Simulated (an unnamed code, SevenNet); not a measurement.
Ladder of methods for the elastic constant C44 of rock-salt SnTe (cubic form, which distorts at low temperature)

Reference value: 9.69 GPa (measured, temperature not stated, not corrected to a static lattice; as tabulated in Oses et al. (2018), arXiv:1811.08464).

Task: What do SevenNet-l3i5, LDA, PBE, PBE+SOC, PBEsol, r²SCAN, B3LYP (VWN-RPA form), LC-ωPBE, PBE0, r²SCAN0, r²SCANh, Hartree–Fock give, and how far is each from the reference?

Result: 
```tsv
level (code)	value (GPa)	cell (Å³/atom)	difference (%)
SevenNet-l3i5	11.7	32.96	+21
LDA (unnamed code)	18.7	30.30	+93
PBE (unnamed code)	16.5	32.93	+70
PBE+SOC (unnamed code)	16.5	32.91	+70
PBEsol (unnamed code)	17.6	31.08	+82
r²SCAN (unnamed code)	18.7	32.33	+93
B3LYP (VWN-RPA form) (unnamed code)	17.9	34.73	+85
LC-ωPBE (unnamed code)	19.8	31.66	+104
PBE0 (unnamed code)	18.4	32.25	+90
r²SCAN0 (unnamed code)	19.6	32.07	+102
r²SCANh (unnamed code)	18.9	32.24	+95
Hartree–Fock (unnamed code)	19.3	37.00	+99
```

Closest of the ranked levels: SevenNet-l3i5 (+21 %). Among them LC-ωPBE (+104 %) misses by most. All 12 levels lie above the reference. The eleven density-functional and Hartree–Fock levels agree far better with each other (16.5 to 19.8 GPa) than with the reference, which hints at a shared cause beyond the choice of functional. They treat a perfect, undoped, static crystal, while real SnTe has tin vacancies and many holes.

The measured value isn't corrected to a static lattice, so vibrations enter the comparison. A static lattice is as a rule stiffer than a warm one, by over a tenth in soft solids.  LDA, PBE, PBE+SOC, PBEsol, r²SCAN, B3LYP (VWN-RPA form), LC-ωPBE, PBE0, r²SCAN0, r²SCANh, Hartree–Fock: symmetry holds this phase in the static calculation, where it need not be a minimum. PBE: the solid has no gap at this level, which affects its response. Each level is taken at its own relaxed cell. Cutoffs and k meshes differ between the levels. The unnamed code's density-functional and Hartree–Fock values are scalar-relativistic unless marked +SOC, with PAW data made under PBE.

SevenNet-l3i5 is a machine-learned potential trained on PBE and PBE+U data, so it should come near PBE's 16.5 GPa. It gives 11.7 GPa: its closeness to the measured value comes from missing the level it was trained on, and doesn't show that it is more accurate.

Differences are worked out from the printed values.

The unnamed code is an electronic-structure program.
